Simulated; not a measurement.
# AlBH (quartet): B3LYP, wB97M-V over a scan of the distance B1–H3, 6-31G

Aim: run AlBH (quartet) with these functionals over a scan of the distance B1–H3, and hold them against the top wave-function level at the same points.

The runs use an electronic-structure code, Gaussian basis; 6-31G, all electrons in the functionals.

The runs, in order: B3LYP, wB97M-V, at 0.967 Å; 1.056 Å; 1.185 Å; 1.306 Å; 1.455 Å; 1.604 Å; 1.867 Å; 2.147 Å; 2.561 Å; 3.144 Å; 4.114 Å.

21 further runs of the same task are left out: 1 for a mislabelled method, 10 that didn't finish, 10 set aside as unsound or not needed.

**1. The system**

The geometry derives from a PBE0/def2-TZVP stationary point (not a proven minimum). One bond is set to the value named and the two fragments are kept rigid.

3 atoms, charge 0, spin multiplicity 4.

Atoms are counted from 1 here; the program's logs count them from 0.

Bond lengths: B1–Al2 1.941 Å, B1–H3 1.185 Å. Angles: Al2–B1–H3 180.0°.

No dispersion term is added; wB97M-V holds VV10 nonlocal correlation. B3LYP takes the VWN-RPA correlation.

The geometry shown and the zero of energy belong to the point 1.185 Å. The yardstick, FCI, and other wave-function levels (R restricted, U unrestricted, valence and pair active spaces) come from earlier runs.

**2. B3LYP, 0.967 Å**

in.yaml

```yaml
crystal:
  periodic: [false, false, false]
  atoms:
    - {symbol: B, position_ang: [0.000000, 0.000000, 0.324600]}
    - {symbol: Al, position_ang: [0.000000, 0.000000, -1.616200]}
    - {symbol: H, position_ang: [0.000000, 0.000000, 1.291600]}
basis:
  gaussian: {orbitals: 6-31G}
magnetization: {spin_polarized: true, initial_magnetization: 3}
hamiltonian: {xc: {name: B3LYP}}
```

The run is started by

```console
$ dft run in.yaml --threads 1 --pin off --events-out ev --progress --plain --max-ram 2393MiB
```

Standard output:

```text
Functional definition: B3LYP
  name "B3LYP"
  cite "Stephens, Devlin, Chabalowski & Frisch, J. Phys. Chem. 98, 11623 (1994) doi:10.1021/j100096a001"
  cite "Becke, Phys. Rev. A 38, 3098 (1988) doi:10.1103/PhysRevA.38.3098"
  cite "Lee, Yang & Parr, Phys. Rev. B 37, 785 (1988) doi:10.1103/PhysRevB.37.785"
  cite "Vosko, Wilk & Nusair, Can. J. Phys. 58, 1200 (1980) doi:10.1139/p80-159"
  parameter a0 = 0.2
  parameter ax = 0.72
  parameter ac = 0.81
  exchange = (1 - a0 - ax)*slater_x + ax*b88_x + a0*exact_x
  correlation = (1 - ac)*vwn_rpa_c + ac*lyp_c
296 factors; integrals over basis functions are off by at most 1.4e-4 eV
mean field evaluation 1: about -7280.3045 eV, gradient 2.0e1 eV
mean field evaluation 2: about -7271.5936 eV, gradient 3.1e1 eV
mean field evaluation 4: about -7284.1481 eV, gradient 4.7e-1 eV
mean field evaluation 8: about -7284.1902 eV, gradient 3.1e-2 eV
mean field evaluation 16: about -7284.1902 eV, gradient 6.0e-6 eV
mean field -7284.19024994 eV, -267.6890542837 hartree, gradient 5.9e-6 eV, S^2 3.753448; 0 other end points of the search recorded, 0 dependent functions left out
reference -7284.19042868 eV, -267.6890608525 hartree; 11, 8 occupied and 13, 16 virtual orbitals, 296 factors
Total energy: -7284.19042868 eV, -267.6890608525 hartree
```

Wall time 0.75 s (1 thread of Arm Neoverse V1, shared host).

From the report: ⟨S²⟩ of the determinant 3.753 (pure quartet: 3.75).

**3. B3LYP, 1.056 Å**

in.yaml

```yaml
crystal:
  periodic: [false, false, false]
  atoms:
    - {symbol: B, position_ang: [0.000000, 0.000000, 0.294933]}
    - {symbol: Al, position_ang: [0.000000, 0.000000, -1.645867]}
    - {symbol: H, position_ang: [0.000000, 0.000000, 1.350933]}
basis:
  gaussian: {orbitals: 6-31G}
magnetization: {spin_polarized: true, initial_magnetization: 3}
hamiltonian: {xc: {name: B3LYP}}
```

The command is unchanged.

Standard output, shortened:

```text
Functional definition: B3LYP
  name "B3LYP"
  cite "Stephens, Devlin, Chabalowski & Frisch, J. Phys. Chem. 98, 11623 (1994) doi:10.1021/j100096a001"
  cite "Becke, Phys. Rev. A 38, 3098 (1988) doi:10.1103/PhysRevA.38.3098"
  cite "Lee, Yang & Parr, Phys. Rev. B 37, 785 (1988) doi:10.1103/PhysRevB.37.785"
  cite "Vosko, Wilk & Nusair, Can. J. Phys. 58, 1200 (1980) doi:10.1139/p80-159"
[...]
296 factors; integrals over basis functions are off by at most 1.9e-4 eV
[...]
mean field -7284.82385422 eV, -267.7123388118 hartree, gradient 6.9e-6 eV, S^2 3.753515; 0 other end points of the search recorded, 0 dependent functions left out
reference -7284.82403312 eV, -267.7123453860 hartree; 11, 8 occupied and 13, 16 virtual orbitals, 296 factors
Total energy: -7284.82403312 eV, -267.7123453860 hartree
```

Run time: 0.81 s. Hardware: 1 thread of Arm Neoverse V1, shared host.

From the report: ⟨S²⟩ of the determinant 3.754 (pure quartet: 3.75).

**4. B3LYP, 1.185 Å**

in.yaml

```yaml
crystal:
  periodic: [false, false, false]
  atoms:
    - {symbol: B, position_ang: [0.000000, 0.000000, 0.251900]}
    - {symbol: Al, position_ang: [0.000000, 0.000000, -1.688900]}
    - {symbol: H, position_ang: [0.000000, 0.000000, 1.437000]}
basis:
  gaussian: {orbitals: 6-31G}
magnetization: {spin_polarized: true, initial_magnetization: 3}
hamiltonian: {xc: {name: B3LYP}}
```

The command is unchanged.

Standard output, shortened:

```text
Functional definition: B3LYP
  name "B3LYP"
  cite "Stephens, Devlin, Chabalowski & Frisch, J. Phys. Chem. 98, 11623 (1994) doi:10.1021/j100096a001"
  cite "Becke, Phys. Rev. A 38, 3098 (1988) doi:10.1103/PhysRevA.38.3098"
  cite "Lee, Yang & Parr, Phys. Rev. B 37, 785 (1988) doi:10.1103/PhysRevB.37.785"
  cite "Vosko, Wilk & Nusair, Can. J. Phys. 58, 1200 (1980) doi:10.1139/p80-159"
[...]
296 factors; integrals over basis functions are off by at most 2.5e-4 eV
[...]
mean field -7285.08690117 eV, -267.7220056087 hartree, gradient 9.7e-6 eV, S^2 3.753651; 0 other end points of the search recorded, 0 dependent functions left out
reference -7285.08708281 eV, -267.7220122837 hartree; 11, 8 occupied and 13, 16 virtual orbitals, 296 factors
Total energy: -7285.08708281 eV, -267.7220122837 hartree
```

Run time: 0.84 s. Hardware: 1 thread of Arm Neoverse V1, shared host.

From the report: ⟨S²⟩ of the determinant 3.754 (pure quartet: 3.75).

**5. B3LYP, 1.306 Å**

in.yaml

```yaml
crystal:
  periodic: [false, false, false]
  atoms:
    - {symbol: B, position_ang: [0.000000, 0.000000, 0.211600]}
    - {symbol: Al, position_ang: [0.000000, 0.000000, -1.729200]}
    - {symbol: H, position_ang: [0.000000, 0.000000, 1.517600]}
basis:
  gaussian: {orbitals: 6-31G}
magnetization: {spin_polarized: true, initial_magnetization: 3}
hamiltonian: {xc: {name: B3LYP}}
```

The command is unchanged.

Standard output, shortened:

```text
Functional definition: B3LYP
  name "B3LYP"
  cite "Stephens, Devlin, Chabalowski & Frisch, J. Phys. Chem. 98, 11623 (1994) doi:10.1021/j100096a001"
  cite "Becke, Phys. Rev. A 38, 3098 (1988) doi:10.1103/PhysRevA.38.3098"
  cite "Lee, Yang & Parr, Phys. Rev. B 37, 785 (1988) doi:10.1103/PhysRevB.37.785"
  cite "Vosko, Wilk & Nusair, Can. J. Phys. 58, 1200 (1980) doi:10.1139/p80-159"
[...]
296 factors; integrals over basis functions are off by at most 2.9e-4 eV
[...]
mean field -7284.93030819 eV, -267.7162509230 hartree, gradient 1.0e-5 eV, S^2 3.753795; 0 other end points of the search recorded, 0 dependent functions left out
reference -7284.93049531 eV, -267.7162577994 hartree; 11, 8 occupied and 13, 16 virtual orbitals, 296 factors
Total energy: -7284.93049531 eV, -267.7162577994 hartree
```

Run time: 0.84 s. Hardware: 1 thread of Arm Neoverse V1, shared host.

From the report: ⟨S²⟩ of the determinant 3.754 (pure quartet: 3.75).

From 1.185 Å: +15.1 kJ/mol.

**6. B3LYP, 1.455 Å**

in.yaml

```yaml
crystal:
  periodic: [false, false, false]
  atoms:
    - {symbol: B, position_ang: [0.000000, 0.000000, 0.161933]}
    - {symbol: Al, position_ang: [0.000000, 0.000000, -1.778867]}
    - {symbol: H, position_ang: [0.000000, 0.000000, 1.616933]}
basis:
  gaussian: {orbitals: 6-31G}
magnetization: {spin_polarized: true, initial_magnetization: 3}
hamiltonian: {xc: {name: B3LYP}}
```

Launched as before.

Standard output, shortened:

```text
Functional definition: B3LYP
  name "B3LYP"
  cite "Stephens, Devlin, Chabalowski & Frisch, J. Phys. Chem. 98, 11623 (1994) doi:10.1021/j100096a001"
  cite "Becke, Phys. Rev. A 38, 3098 (1988) doi:10.1103/PhysRevA.38.3098"
  cite "Lee, Yang & Parr, Phys. Rev. B 37, 785 (1988) doi:10.1103/PhysRevB.37.785"
  cite "Vosko, Wilk & Nusair, Can. J. Phys. 58, 1200 (1980) doi:10.1139/p80-159"
[...]
296 factors; integrals over basis functions are off by at most 2.9e-4 eV
[...]
mean field -7284.47448737 eV, -267.6994998167 hartree, gradient 1.7e-5 eV, S^2 3.753919; 0 other end points of the search recorded, 0 dependent functions left out
reference -7284.47468011 eV, -267.6995068998 hartree; 11, 8 occupied and 13, 16 virtual orbitals, 296 factors
Total energy: -7284.47468011 eV, -267.6995068998 hartree
```

Wall time 0.84 s (1 thread of Arm Neoverse V1, shared host).

From the report: ⟨S²⟩ of the determinant 3.754 (pure quartet: 3.75).

From 1.185 Å: +59.1 kJ/mol.

**7. B3LYP, 1.604 Å**

in.yaml

```yaml
crystal:
  periodic: [false, false, false]
  atoms:
    - {symbol: B, position_ang: [0.000000, 0.000000, 0.112267]}
    - {symbol: Al, position_ang: [0.000000, 0.000000, -1.828533]}
    - {symbol: H, position_ang: [0.000000, 0.000000, 1.716267]}
basis:
  gaussian: {orbitals: 6-31G}
magnetization: {spin_polarized: true, initial_magnetization: 3}
hamiltonian: {xc: {name: B3LYP}}
```

Same command.

Standard output, shortened:

```text
Functional definition: B3LYP
  name "B3LYP"
  cite "Stephens, Devlin, Chabalowski & Frisch, J. Phys. Chem. 98, 11623 (1994) doi:10.1021/j100096a001"
  cite "Becke, Phys. Rev. A 38, 3098 (1988) doi:10.1103/PhysRevA.38.3098"
  cite "Lee, Yang & Parr, Phys. Rev. B 37, 785 (1988) doi:10.1103/PhysRevB.37.785"
  cite "Vosko, Wilk & Nusair, Can. J. Phys. 58, 1200 (1980) doi:10.1139/p80-159"
[...]
296 factors; integrals over basis functions are off by at most 2.9e-4 eV
[...]
mean field -7283.89925635 eV, -267.6783604667 hartree, gradient 1.9e-5 eV, S^2 3.753827; 0 other end points of the search recorded, 0 dependent functions left out
reference -7283.89945053 eV, -267.6783676027 hartree; 11, 8 occupied and 13, 16 virtual orbitals, 296 factors
Total energy: -7283.89945053 eV, -267.6783676027 hartree
```

Run time: 0.84 s. Hardware: 1 thread of Arm Neoverse V1, shared host.

From the report: ⟨S²⟩ of the determinant 3.754 (pure quartet: 3.75).

From 1.185 Å: +114.6 kJ/mol.

**8. B3LYP, 1.867 Å**

in.yaml

```yaml
crystal:
  periodic: [false, false, false]
  atoms:
    - {symbol: B, position_ang: [0.000000, 0.000000, 0.024600]}
    - {symbol: Al, position_ang: [0.000000, 0.000000, -1.916200]}
    - {symbol: H, position_ang: [0.000000, 0.000000, 1.891600]}
basis:
  gaussian: {orbitals: 6-31G}
magnetization: {spin_polarized: true, initial_magnetization: 3}
hamiltonian: {xc: {name: B3LYP}}
```

Same command.

Standard output, shortened:

```text
Functional definition: B3LYP
  name "B3LYP"
  cite "Stephens, Devlin, Chabalowski & Frisch, J. Phys. Chem. 98, 11623 (1994) doi:10.1021/j100096a001"
  cite "Becke, Phys. Rev. A 38, 3098 (1988) doi:10.1103/PhysRevA.38.3098"
  cite "Lee, Yang & Parr, Phys. Rev. B 37, 785 (1988) doi:10.1103/PhysRevB.37.785"
  cite "Vosko, Wilk & Nusair, Can. J. Phys. 58, 1200 (1980) doi:10.1139/p80-159"
[...]
296 factors; integrals over basis functions are off by at most 2.3e-4 eV
[...]
mean field -7282.85885132 eV, -267.6401262869 hartree, gradient 2.9e-5 eV, S^2 3.753050; 0 other end points of the search recorded, 0 dependent functions left out
reference -7282.85904963 eV, -267.6401335749 hartree; 11, 8 occupied and 13, 16 virtual orbitals, 296 factors
Total energy: -7282.85904963 eV, -267.6401335749 hartree
```

It took 0.93 s on 1 thread of Arm Neoverse V1, shared host.

From the report: ⟨S²⟩ of the determinant 3.753 (pure quartet: 3.75).

From 1.185 Å: +215.0 kJ/mol.

**9. B3LYP, 2.147 Å**

in.yaml

```yaml
crystal:
  periodic: [false, false, false]
  atoms:
    - {symbol: B, position_ang: [0.000000, 0.000000, -0.068733]}
    - {symbol: Al, position_ang: [0.000000, 0.000000, -2.009533]}
    - {symbol: H, position_ang: [0.000000, 0.000000, 2.078267]}
basis:
  gaussian: {orbitals: 6-31G}
magnetization: {spin_polarized: true, initial_magnetization: 3}
hamiltonian: {xc: {name: B3LYP}}
```

The command is unchanged.

Standard output, shortened:

```text
Functional definition: B3LYP
  name "B3LYP"
  cite "Stephens, Devlin, Chabalowski & Frisch, J. Phys. Chem. 98, 11623 (1994) doi:10.1021/j100096a001"
  cite "Becke, Phys. Rev. A 38, 3098 (1988) doi:10.1103/PhysRevA.38.3098"
  cite "Lee, Yang & Parr, Phys. Rev. B 37, 785 (1988) doi:10.1103/PhysRevB.37.785"
  cite "Vosko, Wilk & Nusair, Can. J. Phys. 58, 1200 (1980) doi:10.1139/p80-159"
[...]
296 factors; integrals over basis functions are off by at most 1.2e-4 eV
[...]
mean field -7281.94686219 eV, -267.6066113045 hartree, gradient 9.8e-6 eV, S^2 3.791004; 2 other end points of the search recorded, 0 dependent functions left out
reference -7281.94706640 eV, -267.6066188094 hartree; 11, 8 occupied and 13, 16 virtual orbitals, 296 factors
Total energy: -7281.94706640 eV, -267.6066188094 hartree
```

Run time: 1.2 s. Hardware: 1 thread of Arm Neoverse V1, shared host.

From the report: ⟨S²⟩ of the determinant 3.791 (pure quartet: 3.75).

From 1.185 Å: +303.0 kJ/mol.

**10. B3LYP, 2.561 Å**

in.yaml

```yaml
crystal:
  periodic: [false, false, false]
  atoms:
    - {symbol: B, position_ang: [0.000000, 0.000000, -0.206733]}
    - {symbol: Al, position_ang: [0.000000, 0.000000, -2.147533]}
    - {symbol: H, position_ang: [0.000000, 0.000000, 2.354267]}
basis:
  gaussian: {orbitals: 6-31G}
magnetization: {spin_polarized: true, initial_magnetization: 3}
hamiltonian: {xc: {name: B3LYP}}
```

Same command.

Standard output, shortened:

```text
Functional definition: B3LYP
  name "B3LYP"
  cite "Stephens, Devlin, Chabalowski & Frisch, J. Phys. Chem. 98, 11623 (1994) doi:10.1021/j100096a001"
  cite "Becke, Phys. Rev. A 38, 3098 (1988) doi:10.1103/PhysRevA.38.3098"
  cite "Lee, Yang & Parr, Phys. Rev. B 37, 785 (1988) doi:10.1103/PhysRevB.37.785"
  cite "Vosko, Wilk & Nusair, Can. J. Phys. 58, 1200 (1980) doi:10.1139/p80-159"
[...]
296 factors; integrals over basis functions are off by at most 1.0e-4 eV
[...]
mean field -7281.29427890 eV, -267.5826293110 hartree, gradient 9.9e-6 eV, S^2 3.814471; 3 other end points of the search recorded, 0 dependent functions left out
reference -7281.29449050 eV, -267.5826370873 hartree; 11, 8 occupied and 13, 16 virtual orbitals, 296 factors
Total energy: -7281.29449050 eV, -267.5826370873 hartree
```

It took 1.1 s on 1 thread of Arm Neoverse V1, shared host.

From the report: ⟨S²⟩ of the determinant 3.814 (pure quartet: 3.75).

From 1.185 Å: +365.9 kJ/mol.

**11. B3LYP, 3.144 Å**

in.yaml

```yaml
crystal:
  periodic: [false, false, false]
  atoms:
    - {symbol: B, position_ang: [0.000000, 0.000000, -0.401067]}
    - {symbol: Al, position_ang: [0.000000, 0.000000, -2.341867]}
    - {symbol: H, position_ang: [0.000000, 0.000000, 2.742933]}
basis:
  gaussian: {orbitals: 6-31G}
magnetization: {spin_polarized: true, initial_magnetization: 3}
hamiltonian: {xc: {name: B3LYP}}
```

Launched as before.

Standard output, shortened:

```text
Functional definition: B3LYP
  name "B3LYP"
  cite "Stephens, Devlin, Chabalowski & Frisch, J. Phys. Chem. 98, 11623 (1994) doi:10.1021/j100096a001"
  cite "Becke, Phys. Rev. A 38, 3098 (1988) doi:10.1103/PhysRevA.38.3098"
  cite "Lee, Yang & Parr, Phys. Rev. B 37, 785 (1988) doi:10.1103/PhysRevB.37.785"
  cite "Vosko, Wilk & Nusair, Can. J. Phys. 58, 1200 (1980) doi:10.1139/p80-159"
[...]
296 factors; integrals over basis functions are off by at most 1.3e-4 eV
[...]
mean field -7281.13199974 eV, -267.5766656618 hartree, gradient 1.7e-5 eV, S^2 3.813827; 3 other end points of the search recorded, 0 dependent functions left out
reference -7281.13222652 eV, -267.5766739961 hartree; 11, 8 occupied and 13, 16 virtual orbitals, 296 factors
Total energy: -7281.13222652 eV, -267.5766739961 hartree
```

It took 1.2 s on 1 thread of Arm Neoverse V1, shared host.

From the report: ⟨S²⟩ of the determinant 3.814 (pure quartet: 3.75).

From 1.185 Å: +381.6 kJ/mol.

**12. B3LYP, 4.114 Å**

in.yaml

```yaml
crystal:
  periodic: [false, false, false]
  atoms:
    - {symbol: B, position_ang: [0.000000, 0.000000, -0.724400]}
    - {symbol: Al, position_ang: [0.000000, 0.000000, -2.665200]}
    - {symbol: H, position_ang: [0.000000, 0.000000, 3.389600]}
basis:
  gaussian: {orbitals: 6-31G}
magnetization: {spin_polarized: true, initial_magnetization: 3}
hamiltonian: {xc: {name: B3LYP}}
```

Launched as before.

Standard output, shortened:

```text
Functional definition: B3LYP
  name "B3LYP"
  cite "Stephens, Devlin, Chabalowski & Frisch, J. Phys. Chem. 98, 11623 (1994) doi:10.1021/j100096a001"
  cite "Becke, Phys. Rev. A 38, 3098 (1988) doi:10.1103/PhysRevA.38.3098"
  cite "Lee, Yang & Parr, Phys. Rev. B 37, 785 (1988) doi:10.1103/PhysRevB.37.785"
  cite "Vosko, Wilk & Nusair, Can. J. Phys. 58, 1200 (1980) doi:10.1139/p80-159"
[...]
296 factors; integrals over basis functions are off by at most 2.1e-4 eV
[...]
mean field -7281.12147667 eV, -267.5762789463 hartree, gradient 9.8e-6 eV, S^2 3.872457; 3 other end points of the search recorded, 0 dependent functions left out
reference -7281.12172670 eV, -267.5762881346 hartree; 11, 8 occupied and 13, 16 virtual orbitals, 296 factors
Total energy: -7281.12172670 eV, -267.5762881346 hartree
```

Run time: 1.3 s. Hardware: 1 thread of Arm Neoverse V1, shared host.

From the report: ⟨S²⟩ of the determinant 3.872 (pure quartet: 3.75).

From 1.185 Å: +382.6 kJ/mol.

**13. wB97M-V, 0.967 Å**

in.yaml

```yaml
crystal:
  periodic: [false, false, false]
  atoms:
    - {symbol: B, position_ang: [0.000000, 0.000000, 0.324600]}
    - {symbol: Al, position_ang: [0.000000, 0.000000, -1.616200]}
    - {symbol: H, position_ang: [0.000000, 0.000000, 1.291600]}
basis:
  gaussian: {orbitals: 6-31G}
magnetization: {spin_polarized: true, initial_magnetization: 3}
hamiltonian: {xc: {name: wB97M-V}}
output: {forces: true, orbitals: {seedname: orbitals}}
```

Launched as before.

Standard output, shortened:

```text
Functional definition: wB97M-V
  name "wB97M-V"
  cite "Mardirossian & Head-Gordon, J. Chem. Phys. 144, 214110 (2016) doi:10.1063/1.4952647"
  cite "Becke, J. Chem. Phys. 107, 8554 (1997) doi:10.1063/1.475007"
  cite "Vydrov & Van Voorhis, J. Chem. Phys. 133, 244103 (2010) doi:10.1063/1.3521275"
  # Of w^i u^j: cxij and so on, Table III.
[...]
  gx(w, u) = 1 - cx + cx01*u + cx10*w
  gss(w, u) = css00 + css04*u^4 + css10*w + css20*w^2 + css43*w^4*u^3
  gos(w, u) = cos00 + cos10*w + (cos20 + cos21*u)*w^2 + (cos60 + cos61*u)*w^6
[...]
      + integral(e_c_pw_mod_opposite_spin*gos(b97_w_opposite, b97_u_opposite)) + vv10(b, c)
296 factors; integrals over basis functions are off by at most 1.4e-4 eV
121 factors; integrals over basis functions are off by at most 4.8e-6 eV
[...]
mean field -7282.52931005 eV, -267.6280158686 hartree, gradient 7.2e-5 eV, S^2 3.753003; 0 other end points of the search recorded, 0 dependent functions left out
[...]
reference -7282.52934119 eV, -267.6280170130 hartree; 11, 8 occupied and 13, 16 virtual orbitals, 296 factors
Total energy: -7282.52934119 eV, -267.6280170130 hartree
Atom 0 at     0.000000     0.000000     0.324600 Å, force    -0.000000    -0.000000    -9.869836 eV/Å
Atom 1 at     0.000000     0.000000    -1.616200 Å, force    -0.000000     0.000000    -0.158669 eV/Å
Atom 2 at     0.000000     0.000000     1.291600 Å, force     0.000000     0.000000    10.028505 eV/Å
Dipole moment:     0.000000     0.000000    -0.260498 e Å
```

Wall time 4 s (1 thread of Arm Neoverse V1, shared host).

From the report: ⟨S²⟩ of the determinant 3.753 (pure quartet: 3.75).

**14. wB97M-V, 1.056 Å**

in.yaml

```yaml
crystal:
  periodic: [false, false, false]
  atoms:
    - {symbol: B, position_ang: [0.000000, 0.000000, 0.294933]}
    - {symbol: Al, position_ang: [0.000000, 0.000000, -1.645867]}
    - {symbol: H, position_ang: [0.000000, 0.000000, 1.350933]}
basis:
  gaussian: {orbitals: 6-31G}
magnetization: {spin_polarized: true, initial_magnetization: 3}
hamiltonian: {xc: {name: wB97M-V}}
output: {forces: true, orbitals: {seedname: orbitals}}
```

The command is unchanged.

Standard output, shortened:

```text
Functional definition: wB97M-V
  name "wB97M-V"
  cite "Mardirossian & Head-Gordon, J. Chem. Phys. 144, 214110 (2016) doi:10.1063/1.4952647"
  cite "Becke, J. Chem. Phys. 107, 8554 (1997) doi:10.1063/1.475007"
  cite "Vydrov & Van Voorhis, J. Chem. Phys. 133, 244103 (2010) doi:10.1063/1.3521275"
  # Of w^i u^j: cxij and so on, Table III.
[...]
  gx(w, u) = 1 - cx + cx01*u + cx10*w
  gss(w, u) = css00 + css04*u^4 + css10*w + css20*w^2 + css43*w^4*u^3
  gos(w, u) = cos00 + cos10*w + (cos20 + cos21*u)*w^2 + (cos60 + cos61*u)*w^6
[...]
      + integral(e_c_pw_mod_opposite_spin*gos(b97_w_opposite, b97_u_opposite)) + vv10(b, c)
296 factors; integrals over basis functions are off by at most 1.9e-4 eV
121 factors; integrals over basis functions are off by at most 5.8e-6 eV
[...]
mean field -7283.16307889 eV, -267.6513064440 hartree, gradient 6.2e-5 eV, S^2 3.753006; 0 other end points of the search recorded, 0 dependent functions left out
[...]
reference -7283.16311026 eV, -267.6513075968 hartree; 11, 8 occupied and 13, 16 virtual orbitals, 296 factors
Total energy: -7283.16311026 eV, -267.6513075968 hartree
Atom 0 at     0.000000     0.000000     0.294933 Å, force     0.000000    -0.000000    -4.413105 eV/Å
Atom 1 at     0.000000     0.000000    -1.645867 Å, force     0.000000     0.000000    -0.189508 eV/Å
Atom 2 at     0.000000     0.000000     1.350933 Å, force    -0.000000     0.000000     4.602613 eV/Å
Dipole moment:    -0.000000    -0.000000    -0.272104 e Å
```

Wall time 4.2 s (1 thread of Arm Neoverse V1, shared host).

From the report: ⟨S²⟩ of the determinant 3.753 (pure quartet: 3.75).

(Part 1 of 2 ends here.)
